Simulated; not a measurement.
**[NH4]+ (ammonium) at 6 levels**

We compute a comparison of 6 runs (UHF/3-21G, BHLYP/3-21G, r2SCAN0/6-31G, wB97X/6-31G, BCCD(T)/3-21G, UCCSD(T)/6-31G) of [NH4]+ (ammonium). 

Program for the calculation: unnamed code.

2 further runs of the same task are left out: 1 that didn't finish, 1 set aside as unsound or not needed.

**Experimental background.**

The rotational data for the gas-phase ion belong to the deuterated isotopologue $\mathrm{NH_3D^+}$, a prolate symmetric top. Its ground-state constant is $B_0 = 131412.1315 \pm 0.013$ MHz ($1\sigma$), from millimetre-wave action spectroscopy of ions in a 4 K trap, fitted together with earlier ro-vibrational data [2]. The $J_K = 1_0$–$0_0$ frequency, equal to $2B_0 - 4D_J$, is $262817 \pm 6$ MHz ($3\sigma$), derived from infrared laser spectra, in a discharge, of the isotopologue's $\nu_4$ band, which is an N–H stretch and not the bend that carries this label in $\mathrm{NH_4^+}$ [1]. Zero-point motion places $B_0$ slightly below the equilibrium constant.

The vibrational values come from infrared spectra of ions in ices. The $\nu_4$ bend lies near 1450 cm$^{-1}$ in unphotolysed HNCO/NH$_3$ ice warmed to 120 K [4], near 1475 cm$^{-1}$ in photolysed H$_2$O/CO$_2$/NH$_3$/O$_2$ ices at 160 K [4], and near 1490 cm$^{-1}$ in ion-irradiated H$_2$O:NH$_3$:CO ice at 13 K [3]. Differences in matrix, counterion and temperature may explain the spread. A broad feature at 3000 cm$^{-1}$ in the HNCO/NH$_3$ ice is assigned to $\nu_1$, following earlier literature, and blends with overtones and combinations [4]. That stretch is infrared-inactive in the free tetrahedral ion, so the feature is a doubtful measure of its frequency.

Sources

[1] "Improved determination of the 1(0)-0(0) rotational frequency of NH3D+ from the high resolution spectrum of the v4 infrared band" (2013, arXiv:1306.3792)
[2] "Laboratory rotational ground state transitions of NH$_3$D$^+$ and CF$^+$" (2016, arXiv:1607.02369)
[3] "Radiolysis of ammonia-containing ices by energetic, heavy and highly charged ions inside dense astrophysical environments" (2009, arXiv:0910.3595)
[4] "Origin of the 6.85 micron band near young stellar objects: The ammonium ion (NH4+) revisited" (2002, arXiv:astro-ph/0212230)

The runs below aren't set against these values.

## (1) The structure to begin with

[NH4]+: 5 atoms, total charge +1, spin state singlet. As SMILES, `[NH4+]`. The H2–N1 distance was set to 2.059 Å, away from the relaxed value. At this shape a bond of the SMILES string is far longer than usual.

Bond lengths: N1–H3 1.029 Å, N1–H4 1.030 Å, N1–H5 1.030 Å. Angles: H3–N1–H4 109.5°, H3–N1–H5 109.4°, H4–N1–H5 109.5°.

## (2) The energy at UHF/3-21G (run 1)

in.yaml reads:

```yaml
crystal:
  periodic: [false, false, false]
  atoms:
    - symbol: "N"
      position_ang: [-0.455732, 0.450841, -0.805708]
    - symbol: H
      position_ang: [0.455870, -0.450720, 0.805650]
    - symbol: H
      position_ang: [-1.433712, 0.668331, -0.569148]
    - symbol: H
      position_ang: [-0.431732, -0.186559, -1.613918]
    - symbol: H
      position_ang: [0.042068, 1.321271, -1.039668]
basis:
  gaussian: {orbitals: 3-21G.json}
total_charge: 1
magnetization: {spin_polarized: true}
hamiltonian: {xc: hf}
accuracy: high
```

The basis set 3-21G is read from a file made from the Basis Set Exchange's data (not shown).

Command:

```
$ dft run in.yaml --threads 1 --pin off --max-ram 2610MiB --events-out events.jsonl --progress --plain --runs-dir runs
```

Standard output:

```text
Warning: RAYON_NUM_THREADS=1 ignored (pool sized by the plan → 1); use --threads N
Functional definition: HF
  name "HF"
  exchange = exact_x
  correlation = 0
333 factors; integrals over basis functions are off by at most 1.7e-8 eV
mean field evaluation 1: about -1519.1847 eV, gradient 3.6e1 eV
mean field evaluation 2: about -1519.1788 eV, gradient 3.6e1 eV
mean field evaluation 4: about -1524.8695 eV, gradient 1.3e0 eV
mean field evaluation 8: about -1524.8923 eV, gradient 5.2e-5 eV
mean field evaluation 16: about -1525.6113 eV, gradient 3.2e0 eV
mean field evaluation 32: about -1525.7359 eV, gradient 2.8e-4 eV
mean field -1525.73591913 eV, -56.0697608471 hartree, gradient 4.4e-8 eV, S^2 0.716771; 2 other end points of the search recorded, 0 dependent functions left out
reference -1525.73591913 eV, -56.0697608471 hartree; 5, 5 occupied and 12, 12 virtual orbitals, 333 factors
Total energy: -1525.73591913 eV, -56.0697608471 hartree
```

Run time: 0.08 s. Hardware: 1 thread of Intel Xeon 6975P-C (Granite Rapids), shared host.

## (3) A single-point energy at BHLYP/3-21G (run 2)

job.yaml reads:

```yaml
crystal:
  periodic: [false, false, false]
  atoms:
    - {symbol: "N", position_ang: [-0.455732, 0.450841, -0.805708]}
    - {symbol: H, position_ang: [0.455870, -0.450720, 0.805650]}
    - {symbol: H, position_ang: [-1.433712, 0.668331, -0.569148]}
    - {symbol: H, position_ang: [-0.431732, -0.186559, -1.613918]}
    - {symbol: H, position_ang: [0.042068, 1.321271, -1.039668]}
basis:
  gaussian:
    orbitals: 3-21G.json
total_charge: 1
hamiltonian:
  xc: {name: BHLYP}
accuracy: high
```

The basis set 3-21G is read from a file made from the Basis Set Exchange's data (not shown).

Command:

```
$ dft run job.yaml --threads 1 --pin off --max-ram 2610MiB --events-out events.jsonl --progress --plain --runs-dir runs
```

Standard output:

```text
Warning: RAYON_NUM_THREADS=1 ignored (pool sized by the plan → 1); use --threads N
Functional definition: BHLYP
  name "BHLYP"
  parameter a = 0.5
  exchange = (1 - a)*b88_x + a*exact_x
  correlation = lyp_c
333 factors; integrals over basis functions are off by at most 1.7e-8 eV
mean field evaluation 1: about -1523.1510 eV, gradient 7.2e1 eV
mean field evaluation 2: about -1508.9931 eV, gradient 8.9e1 eV
mean field evaluation 4: about -1534.0778 eV, gradient 2.0e0 eV
mean field evaluation 8: about -1534.0762 eV, gradient 6.5e-2 eV
mean field evaluation 16: about -1534.0762 eV, gradient 8.4e-8 eV
mean field -1534.07621220 eV, -56.3762609640 hartree, gradient 8.4e-8 eV, S^2 0.000000; 0 other end points of the search recorded, 0 dependent functions left out
reference -1534.07622889 eV, -56.3762615774 hartree; 5, 5 occupied and 12, 12 virtual orbitals, 333 factors
Total energy: -1534.07622889 eV, -56.3762615774 hartree
```

Run time: 0.4 s. Hardware: 1 thread of Intel Xeon 6975P-C (Granite Rapids), shared host.

Runs 3 to 4 aren't shown in full; the table further down has their settings and results.

## (4) A single-point energy at BCCD(T)/3-21G (run 5)

run.yaml reads:

```yaml
basis:
  gaussian:
    orbitals: 3-21G.json
crystal:
  periodic: [false, false, false]
  atoms:
    - symbol: "N"
      position_ang: [-0.455732, 0.450841, -0.805708]
    - symbol: H
      position_ang: [0.455870, -0.450720, 0.805650]
    - symbol: H
      position_ang: [-1.433712, 0.668331, -0.569148]
    - symbol: H
      position_ang: [-0.431732, -0.186559, -1.613918]
    - symbol: H
      position_ang: [0.042068, 1.321271, -1.039668]
total_charge: 1
magnetization:
  spin_polarized: false
correlation:
  method: bccd_t
  frozen_orbitals: {H: 0, "N": 1}
accuracy: high
scf:
  omitted_lower_state_checks: [cluster_reference, increment]
```

The basis set 3-21G is read from a file made from the Basis Set Exchange's data (not shown).

Command:

```
$ dft run run.yaml --threads 1 --pin off --max-ram 2610MiB --events-out events.jsonl --progress --plain --runs-dir runs
```

Standard output, shortened:

```text
Warning: RAYON_NUM_THREADS=1 ignored (pool sized by the plan → 1); use --threads N
Functional definition: HF
  name "HF"
[...]
333 factors; integrals over basis functions are off by at most 1.7e-8 eV
[...]
mean field -1524.89233908 eV, -56.0387598521 hartree, gradient 1.5e-8 eV, S^2 0.000000; 0 other end points of the search recorded, 0 dependent functions left out; unrestricted orbitals would lower it
1 core orbitals not correlated: weight in the atoms' cores, before any rotation towards them, 1.000 or more for the frozen orbitals, at most 0.000 for the correlated occupied ones
reference -1524.89233908 eV, -56.0387598521 hartree; 4, 4 occupied and 12, 12 virtual orbitals, 333 factors
second order -3.90820845 eV of doubles, -0.00000000 eV of singles
cycle   1  -4.08312997 eV  change   -1.7e-1 eV  update   1.0e-1
[...]
cycle  21  -4.56600782 eV  change   1.7e-10 eV  update  1.7e-10
perturbative correction -0.14624427 eV, -0.0053743779 hartree
Total energy: -1529.60459117 eV, -56.2119319223 hartree
Checks for a lower state left out: cluster_reference, increment
```

It took 0.12 s on 1 thread of Intel Xeon 6975P-C (Granite Rapids), shared host.

## (5) A single-point energy at UCCSD(T)/6-31G (run 6)

molecule.yaml reads:

```yaml
crystal:
  periodic: [false, false, false]
  atoms:
    - symbol: "N"
      position_ang: [-0.455732, 0.450841, -0.805708]
    - symbol: H
      position_ang: [0.455870, -0.450720, 0.805650]
    - symbol: H
      position_ang: [-1.433712, 0.668331, -0.569148]
    - symbol: H
      position_ang: [-0.431732, -0.186559, -1.613918]
    - symbol: H
      position_ang: [0.042068, 1.321271, -1.039668]
basis:
  gaussian:
    orbitals: 6-31G
total_charge: 1
magnetization:
  spin_polarized: true
correlation:
  method: ccsd_t
  frozen_orbitals: {H: 0, "N": 1}
accuracy: high
scf:
  omitted_lower_state_checks: [cluster_reference, increment]
```

Command:

```
$ dft run molecule.yaml --threads 1 --pin off --max-ram 2610MiB --events-out events.jsonl --progress --plain --runs-dir runs
```

Standard output, shortened:

```text
Warning: RAYON_NUM_THREADS=1 ignored (pool sized by the plan → 1); use --threads N
Functional definition: HF
  name "HF"
[...]
411 factors; integrals over basis functions are off by at most 3.3e-9 eV
[...]
mean field -1533.42783876 eV, -56.3524336796 hartree, gradient 2.2e-8 eV, S^2 0.710089; 5 other end points of the search recorded, 0 dependent functions left out
1 core orbitals not correlated: weight in the atoms' cores, before any rotation towards them, 1.000 or more for the frozen orbitals, at most 0.000 for the correlated occupied ones
reference -1533.42783876 eV, -56.3524336796 hartree; 4, 4 occupied and 12, 12 virtual orbitals, 411 factors
second order -2.73132985 eV of doubles, -0.00000000 eV of singles
cycle   1  -3.00510140 eV  change   -2.7e-1 eV  update   6.4e-2
[...]
cycle  25  -3.75990260 eV  change   9.7e-11 eV  update  2.9e-10
perturbative correction -0.09277481 eV, -0.0034094114 hartree
Total energy: -1537.28051617 eV, -56.4940169630 hartree
Checks for a lower state left out: cluster_reference, increment
```

Wall time 0.2 s (1 thread of Intel Xeon 6975P-C (Granite Rapids), shared host).

## (6) All runs side by side

| run | level | frozen core orbitals | energy (Eh) | wall time |
| --- | --- | --- | --- | --- |
| 1 | UHF/3-21G | – | -56.069761 | 0.08 s |
| 2 | BHLYP/3-21G | – | -56.376262 | 0.4 s |
| 3 | r2SCAN0/6-31G | – | -56.665110 | 0.62 s |
| 4 | wB97X/6-31G | – | -56.693408 | 1.2 s |
| 5 | BCCD(T)/3-21G | 1 | -56.211932 | 0.12 s |
| 6 | UCCSD(T)/6-31G | 1 | -56.494017 | 0.2 s |

## (7) Results

```
                                         quantity         value
                              run 6: total energy  -56.49402 Eh
run 6: correlation energy (1 core orbital frozen)    -141.6 mEh
                            run 6: (T) correction     -3.41 mEh
         run 6: ⟨S²⟩ of the reference determinant         0.710
                             run 6: T1 diagnostic         0.110
```

What this shows: Totals of different functionals can't be ranked against each other. In run 5 the log says that unrestricted orbitals would lower the reference, so the values rest on an unstable closed-shell determinant (other closed-shell runs at this shape may share the fault). Spin contamination of the reference: run 1 ⟨S²⟩ = 0.72, run 6 ⟨S²⟩ = 0.71. Where it is this large, the reference is a mixture of spin states, and values that rest on it are in doubt. All runs together took 2.7 s, the longest 1.2 s.
